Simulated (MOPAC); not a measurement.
MOPAC input (PM7):

```
PM7 FORCE THERMO(298,298) PRECISE LET CHARGE=-1 GEO-OK AUX(PRECISION=9) THREADS=1
C2H6N

C     1.21127839 1   -0.31647727 1   -0.02249039 1
C     0.00408177 1    0.53025012 1    0.10237811 1
N    -1.31012106 1   -0.03327636 1    0.01511687 1
H     2.11779615 1    0.28971012 1    0.07240415 1
H     1.25242443 1   -1.09564774 1    0.75369158 1
H     1.25792403 1   -0.83015474 1   -0.99473576 1
H     0.06648805 1    1.56494684 1    0.25775908 1
H    -1.41316694 1   -0.75588523 1    0.71903932 1
H    -1.41024183 1   -0.51662694 1   -0.87069078 1
```

Output:

```
 *******************************************************************************
 **                                                                           **
 **                              MOPAC v23.2.5                                **
 **                                                                           **
 *******************************************************************************
 ** MOPAC's Digital Object Identifier: https://doi.org/10.5281/zenodo.6511958 **
 **                                                                           **
 ** Please cite the open-source release paper for use of this MOPAC version:  **
 ** J. E. Moussa and J. J. P. Stewart (2026)                                  **
 ** MOPAC: An open-source semiempirical molecular orbital program             **
 ** J. Open Source Softw., 11(119), 8025, https://doi.org/10.21105/joss.08025 **
 *******************************************************************************

                              PM7 CALCULATION RESULTS

 *******************************************************************************
 *  PM7        - The PM7 Hamiltonian to be used
 *  GEO-OK     - OVERRIDE INTERATOMIC DISTANCE AND OTHER SAFETY CHECKS
 *
 *
 *
 *                 CHARGE ON SYSTEM = -1
 *
 *
 *
 *  LET        - OVERRIDE SOME SAFETY CHECKS
 *  PRECISE    - TIGHTER CRITERIA TO BE USED
 *  FORCE      - FORCE CALCULATION SPECIFIED
 *  AUX        - OUTPUT AUXILIARY INFORMATION
 *  THERMO     - THERMODYNAMIC QUANTITIES TO BE CALCULATED
 *******************************************************************************
PM7 FORCE THERMO(298,298) PRECISE LET CHARGE=-1 GEO-OK AUX(PRECISION=9) THREADS=1
 C2H6N

   ATOM   CHEMICAL          X               Y               Z
  NUMBER   SYMBOL      (ANGSTROMS)     (ANGSTROMS)     (ANGSTROMS)

     1       C          1.21127839  *  -0.31647727  *  -0.02249039  *
     2       C          0.00408177  *   0.53025012  *   0.10237811  *
     3       N         -1.31012106  *  -0.03327636  *   0.01511687  *
     4       H          2.11779615  *   0.28971012  *   0.07240415  *
     5       H          1.25242443  *  -1.09564774  *   0.75369158  *
     6       H          1.25792403  *  -0.83015474  *  -0.99473576  *
     7       H          0.06648805  *   1.56494684  *   0.25775908  *
     8       H         -1.41316694  *  -0.75588523  *   0.71903932  *
     9       H         -1.41024183  *  -0.51662694  *  -0.87069078  *

          CARTESIAN COORDINATES

    NO.       ATOM           X           Y           Z

     1         C          1.2113     -0.3165     -0.0225
     2         C          0.0041      0.5303      0.1024
     3         N         -1.3101     -0.0333      0.0151
     4         H          2.1178      0.2897      0.0724
     5         H          1.2524     -1.0956      0.7537
     6         H          1.2579     -0.8302     -0.9947
     7         H          0.0665      1.5649      0.2578
     8         H         -1.4132     -0.7559      0.7190
     9         H         -1.4102     -0.5166     -0.8707
[...]
 FORCE CONSTANT      2.0060

 VIBRATION         17   10A'         ATOM PAIR     ENERGY CONTRIBUTION    RADIAL
 FREQUENCY          2660.76         C 1 -- H 4         +37.9% ( 62.8%)     99.0%
 TRANSITION DIPOLE   0.2672         C 1 -- H 6         +30.3% ( 56.1%)     93.1%
 TRAVEL (Ang.)       0.2711         C 1 -- H 5         +30.3% ( 56.1%)     93.3%
 REDUCED MASS        0.3448         C 1 -- C 2          +0.8% (  9.4%)      0.5%
 EFFECTIVE MASS      1.4020
 FORCE CONSTANT      1.4382

 VIBRATION         18    8A"         ATOM PAIR     ENERGY CONTRIBUTION    RADIAL
 FREQUENCY          2721.46         N 3 -- H 8         +49.7% ( 72.3%)     97.5%
 TRANSITION DIPOLE   0.0806         N 3 -- H 9         +49.7% ( 72.3%)     97.5%
 TRAVEL (Ang.)       0.2211         C 2 -- N 3          +0.6% (  8.2%)      0.0%
 REDUCED MASS        0.5069
 EFFECTIVE MASS      1.4577
 FORCE CONSTANT      2.2118

 VIBRATION         19   11A'         ATOM PAIR     ENERGY CONTRIBUTION    RADIAL
 FREQUENCY          2742.45         C 1 -- H 4         +64.3% ( 77.5%)     99.4%
 TRANSITION DIPOLE   0.2138         C 1 -- H 5         +17.2% ( 40.1%)     93.0%
 TRAVEL (Ang.)       0.2357         C 1 -- H 6         +17.2% ( 40.1%)     93.1%
 REDUCED MASS        0.4424         C 2 -- H 7          +0.7% (  8.2%)     73.9%
 EFFECTIVE MASS      1.1326
 FORCE CONSTANT      1.9604

 VIBRATION         20   12A'         ATOM PAIR     ENERGY CONTRIBUTION    RADIAL
 FREQUENCY          2799.79         N 3 -- H 8         +43.2% ( 64.3%)     99.1%
 TRANSITION DIPOLE   0.2366         N 3 -- H 9         +43.2% ( 64.3%)     99.1%
 TRAVEL (Ang.)       0.2496         C 2 -- H 7         +12.7% ( 34.9%)     99.4%
 REDUCED MASS        0.3867         C 2 -- N 3          +0.3% (  5.1%)     12.9%
 EFFECTIVE MASS      1.1606
 FORCE CONSTANT      1.7861

 VIBRATION         21   13A'         ATOM PAIR     ENERGY CONTRIBUTION    RADIAL
 FREQUENCY          2844.45         C 2 -- H 7         +86.4% ( 92.9%)    100.0%
 TRANSITION DIPOLE   0.2503         N 3 -- H 9          +5.6% ( 23.7%)     96.4%
 TRAVEL (Ang.)       0.1827         N 3 -- H 8          +5.6% ( 23.7%)     96.4%
 REDUCED MASS        0.7100         C 1 -- C 2          +0.8% (  9.0%)     20.3%
 EFFECTIVE MASS      1.3842
 FORCE CONSTANT      3.3847

      SYMMETRY NUMBER FOR POINT-GROUP Cs  =  1

          SYSTEM IS A GROUND STATE

 C2H6N

          MOLECULE IS NOT LINEAR

          THERE ARE 21 GENUINE VIBRATIONS IN THIS SYSTEM
          THIS THERMODYNAMICS CALCULATION IS LIMITED TO
          MOLECULES WHICH HAVE NO INTERNAL ROTATIONS

                    CALCULATED THERMODYNAMIC PROPERTIES
                                          *
   TEMP. (K)   PARTITION FUNCTION   H.O.F.    ENTHALPY  HEAT CAPACITY ENTROPY
                                   KCAL/MOL   CAL/MOLE    CAL/K/MOL  CAL/K/MOL

 298.00  VIB.     0.6123D+01                  1251.4862     8.5475     7.8006
         ROT.     0.1620D+05                   888.2803     2.9808    22.2421
         INT.     0.9919D+05                  2139.7665    11.5283    30.0428
         TRA.     0.2829D+27                  1480.4672     4.9680    37.2737
         TOT.                       24.394    3620.2336    16.4964    67.3165

   *: NOTE: HEATS OF FORMATION ARE RELATIVE TO THE
            ELEMENTS IN THEIR STANDARD STATE AT 298K
              (=  Standard Enthalpy of Formation).

            Hvib:  Zero-point energy is not included.
                   frequencies of less than zero cm-1 are not included.
            Hrot = (3/2)RT
            Htra = (3/2)RT + pV = (5/2)RT

            Heat capacity is Cp, not Cv

          For more information, see: HTTP://OpenMOPAC.net/Manual/thermochemistry.html

           FORCE CONSTANT IN CARTESIAN COORDINATES (Millidynes/A)

    ATOM   CHEMICAL       X               Y               Z
   NUMBER   SYMBOL  FORCE CONSTANT  FORCE CONSTANT  FORCE CONSTANT

      1       C        6.987349        6.433689        5.698636
      2       C        8.371921        8.641397        1.360361
      3       N        4.198592        7.356727        5.717429
      4       H        1.220665        3.643445        0.588151
      5       H        1.226366        1.305602        2.755835
      6       H        1.226539        1.305845        2.755419
      7       H        1.892814        3.556031        0.083783
      8       H        0.686136        2.076244        3.109762
      9       H        0.686252        2.076534        3.109356

 **********************
 *                    *
 * JOB ENDED NORMALLY *
 *                    *
 **********************

 == MOPAC DONE ==
```

The dipole moment of an ion depends on the origin.
